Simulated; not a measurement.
# The cluster Si₄− (doublet): single points with varied inputs

How do the results and run time of the cluster Si₄− (doublet) respond when the settings are drawn wide?

The runs use an electronic-structure code, Gaussian basis; the settings change from run to run.

### Step 1. The relaxed structure

The structure was relaxed beforehand with B3LYP-D4 in a triple-zeta def2 set.

4 atoms, charge -1, spin multiplicity 2.

Atoms are counted from 1 here; the program's logs count them from 0.

Bond lengths: Si1–Si2 2.320 Å, Si1–Si3 2.320 Å, Si2–Si3 2.358 Å, Si2–Si4 2.320 Å, Si3–Si4 2.320 Å. Angles: Si2–Si1–Si3 61.1°, Si1–Si2–Si3 59.5°, Si1–Si2–Si4 118.9°, Si3–Si2–Si4 59.5°, Si1–Si3–Si2 59.5°, Si1–Si3–Si4 118.9°, Si2–Si3–Si4 59.5°, Si2–Si4–Si3 61.1°.

### Step 2. revPBE/6-31G

Set apart from the defaults: charge 0, multiplicity 1, atoms shaken by 0.08 Å, finite nuclei, relativity set to scalar, the search for lower states set to off.

Input file in.yaml:

```yaml
crystal:
  periodic: [false, false, false]
  atoms:
    - {symbol: Si, position_ang: [-1.855215, -0.583392, -0.366007]}
    - {symbol: Si, position_ang: [-0.467742, 1.053431, -0.377594]}
    - {symbol: Si, position_ang: [0.281072, -0.977937, 0.455672]}
    - {symbol: Si, position_ang: [1.753826, 0.626982, 0.343467]}
basis:
  gaussian: {orbitals: 6-31G, nuclear_model: gaussian}
hamiltonian: {xc: {name: revPBE}, pseudopotentials: {relativity: scalar}}
scf: {lower_state_search: off}
```

Command:

```bash
$ dft run in.yaml --threads 4 --pin off --events-out ev --progress --plain --max-ram 3916MiB
```

Log:

```text
Functional definition: revPBE
  name "revPBE"
  cite "Zhang & Yang, Phys. Rev. Lett. 80, 890 (1998) doi:10.1103/PhysRevLett.80.890"
  cite "Perdew, Burke & Ernzerhof, Phys. Rev. Lett. 77, 3865 (1996) doi:10.1103/PhysRevLett.77.3865"
  parameter kappa = 1.245
  parameter beta = 0.06672455060314922
  exchange = pbe_x(kappa = kappa, mu = beta*pi^2/3)
  correlation = pbe_c(beta = beta)
these checks for a lower state are left out or cut short: stability, starts, cluster_reference, orbital_swaps, neighbouring_geometries, increment
572 factors; integrals over basis functions are off by at most 1.0e-4 eV
mean field evaluation 1: about -31555.9212 eV, gradient 1.0e1 eV
mean field evaluation 2: about -31555.4434 eV, gradient 1.5e1 eV
mean field evaluation 4: about -31556.4479 eV, gradient 3.1e0 eV
mean field evaluation 8: about -31556.4932 eV, gradient 4.7e-2 eV
mean field evaluation 16: about -31556.4932 eV, gradient 9.3e-6 eV
mean field -31556.49324389 eV, -1159.6797369535 hartree, gradient 9.3e-6 eV, S^2 0.000000; 0 other end points of the search recorded, 0 dependent functions left out
reference -31556.49328006 eV, -1159.6797382828 hartree; 28, 28 occupied and 24, 24 virtual orbitals, 572 factors
Total energy: -31556.49328006 eV, -1159.6797382828 hartree
Relativity: scalar
Checks for a lower state left out: stability, starts, cluster_reference, orbital_swaps, neighbouring_geometries, increment
```

It took 0.4 s on 4 threads of Arm Neoverse V1, shared host.

### Step 3. PBE0-DH/pcseg-2

Options: density fitting with def2-universal-jkfit.

Input file in.yaml:

```yaml
crystal:
  periodic: [false, false, false]
  atoms:
    - {symbol: Si, position_ang: [-1.832004, -0.717672, -0.347679]}
    - {symbol: Si, position_ang: [-0.347368, 1.064860, -0.368044]}
    - {symbol: Si, position_ang: [0.347217, -1.064736, 0.368595]}
    - {symbol: Si, position_ang: [1.832164, 0.717549, 0.347137]}
basis:
  gaussian: {orbitals: pcseg-2, fitting: {mean_field: def2-universal-jkfit}}
total_charge: -1
magnetization: {spin_polarized: true, initial_magnetization: 1}
hamiltonian: {xc: {name: PBE0-DH}}
output: {forces: true}
```

The command is unchanged.

Log, cut to the lines that bear on the results:

```text
Functional definition: PBE0-DH
  name "PBE0-DH"
  cite "Brémond & Adamo, J. Chem. Phys. 135, 024106 (2011) doi:10.1063/1.3604569"
  cite "Perdew, Burke & Ernzerhof, Phys. Rev. Lett. 77, 3865 (1996) doi:10.1103/PhysRevLett.77.3865"
[...]
512 factors; integrals over basis functions are off by at most 7.8e-1 eV
[...]
mean field -31493.19968709 eV, -1157.3537416433 hartree, gradient 3.5e-6 eV, S^2 0.799170; 2 other end points of the search recorded, 0 dependent functions left out
20 core orbitals not correlated: weight in the atoms' cores, before any rotation towards them, 1.000 or more for the frozen orbitals, at most 0.000 for the correlated occupied ones
reference -31493.19970291 eV, -1157.3537422245 hartree; 9, 8 occupied and 107, 108 virtual orbitals, 512 factors
second order -14.84346872 eV of doubles, -0.00000000 eV of singles
[...]
Total energy: -31495.05513650 eV, -1157.4219281513 hartree
Atom 0 at    -1.832004    -0.717672    -0.347679 Å, force     0.296741     0.116126     0.057121 eV/Å
Atom 1 at    -0.347368     1.064860    -0.368044 Å, force     0.122545    -0.373436     0.128563 eV/Å
Atom 2 at     0.347217    -1.064736     0.368595 Å, force    -0.122090     0.373171    -0.130016 eV/Å
Atom 3 at     1.832164     0.717549     0.347137 Å, force    -0.297195    -0.115861    -0.055668 eV/Å
Dipole moment:    -0.000048     0.000043     0.000160 e Å
```

It took 8 s on 4 threads of Arm Neoverse V1, shared host.

Largest force 0.414 eV/Å, ⟨S²⟩ 0.799.

### Step 4. HSE06/6-31G

Options: multiplicity 4, restricted open-shell orbitals.

Input file in.yaml:

```yaml
crystal:
  periodic: [false, false, false]
  atoms:
    - {symbol: Si, position_ang: [-1.832004, -0.717672, -0.347679]}
    - {symbol: Si, position_ang: [-0.347368, 1.064860, -0.368044]}
    - {symbol: Si, position_ang: [0.347217, -1.064736, 0.368595]}
    - {symbol: Si, position_ang: [1.832164, 0.717549, 0.347137]}
basis:
  gaussian: {orbitals: 6-31G}
total_charge: -1
magnetization: {spin_polarized: false, initial_magnetization: 3}
hamiltonian: {xc: {name: HSE06}}
scf: {omitted_lower_state_checks: [starts]}
```

The command is unchanged.

Log, cut to the lines that bear on the results:

```text
Functional definition: HSE06
  name "HSE06"
  cite "Heyd, Scuseria & Ernzerhof, J. Chem. Phys. 118, 8207 (2003) doi:10.1063/1.1564060"
  cite "Krukau, Vydrov, Izmaylov & Scuseria, J. Chem. Phys. 125, 224106 (2006) doi:10.1063/1.2404663"
  cite "Heyd & Scuseria, J. Chem. Phys. 120, 7274 (2004) doi:10.1063/1.1668634"
  cite "Ernzerhof & Perdew, J. Chem. Phys. 109, 3313 (1998) doi:10.1063/1.476928"
  cite "Perdew, Burke & Ernzerhof, Phys. Rev. Lett. 77, 3865 (1996) doi:10.1103/PhysRevLett.77.3865"
  parent pbe
[...]
  # The whole range is PBE's own exchange, as in plane waves. The composition of these papers is wPBEh.
[...]
560 factors; integrals over basis functions are off by at most 1.1e-4 eV
89 factors; integrals over basis functions are off by at most 2.7e-7 eV
[...]
mean field -31490.03579483 eV, -1157.2374707470 hartree, gradient 3.3e-6 eV, S^2 3.750000; 0 other end points of the search recorded, 0 dependent functions left out
reference -31490.03582576 eV, -1157.2374718838 hartree; 30, 27 occupied and 22, 25 virtual orbitals, 560 factors
Total energy: -31490.03582576 eV, -1157.2374718838 hartree
Checks for a lower state left out: starts
```

It took 2.9 s on 4 threads of Arm Neoverse V1, shared host.

### Step 5. RPA/def2-TZVP

Set apart from the defaults: charge 0, multiplicity 1, coordinates scaled by 1.05, the search for lower states set to light.

Input file in.yaml:

```yaml
crystal:
  periodic: [false, false, false]
  atoms:
    - {symbol: Si, position_ang: [-1.923604, -0.753556, -0.365063]}
    - {symbol: Si, position_ang: [-0.364736, 1.118102, -0.386446]}
    - {symbol: Si, position_ang: [0.364578, -1.117973, 0.387025]}
    - {symbol: Si, position_ang: [1.923773, 0.753426, 0.364494]}
basis:
  gaussian: {orbitals: def2-TZVP}
hamiltonian: {xc: {name: PBE}}
correlation: {method: rpa}
scf: {lower_state_search: light}
```

Launched as before.

Log, cut to the lines that bear on the results:

```text
Functional definition: PBE
  name "PBE"
  cite "Perdew, Burke & Ernzerhof, Phys. Rev. Lett. 77, 3865 (1996) doi:10.1103/PhysRevLett.77.3865"
  parent pbe
[...]
892 factors; integrals over basis functions are off by at most 6.2e-4 eV
[...]
mean field -31492.95921908 eV, -1157.3449046069 hartree, gradient 5.5e-6 eV, S^2 0.000000; 1 other end points of the search recorded, 0 dependent functions left out
20 core orbitals not correlated: weight in the atoms' cores, before any rotation towards them, 1.000 or more for the frozen orbitals, at most 0.000 for the correlated occupied ones
reference -31444.98955918 eV, -1155.5820521203 hartree; 8, 8 occupied and 120, 120 virtual orbitals, 892 factors
Total energy: -31464.90655553 eV, -1156.3139882359 hartree
```

It took 2.5 s on 4 threads of Arm Neoverse V1, shared host.

### Step 6. All runs side by side

| level | charge | multiplicity | geometry | functions | energy (eV) | time |
| --- | --- | --- | --- | --- | --- | --- |
| revPBE/6-31G | 0 | 1 | shaken | 52 | -31556.493 | 0.4 s |
| PBE0-DH/pcseg-2 | -1 | 2 | relaxed | 136 | -31495.055 | 8 s |
| HSE06/6-31G | -1 | 4 | relaxed | 52 | -31490.036 | 2.9 s |
| RPA/def2-TZVP | 0 | 1 | scaled | 148 | -31464.907 | 2.5 s |

### Step 7. Summary of results

| quantity | value |
| --- | --- |
| runs | 4 |
| quickest | revPBE/6-31G, 0.4 s |
| slowest | PBE0-DH/pcseg-2, 8 s |

The runs differ in state or geometry as well as level, so their energies can't be set against each other. Run time spans a factor of 20, from revPBE/6-31G to PBE0-DH/pcseg-2. The jobs differ in tasks and options as well as level. At the B3LYP-D4/def2-TZVPD geometry and in the same state, the sound runs without point charges leave forces up to 0.41 eV/Å (PBE0-DH/pcseg-2).
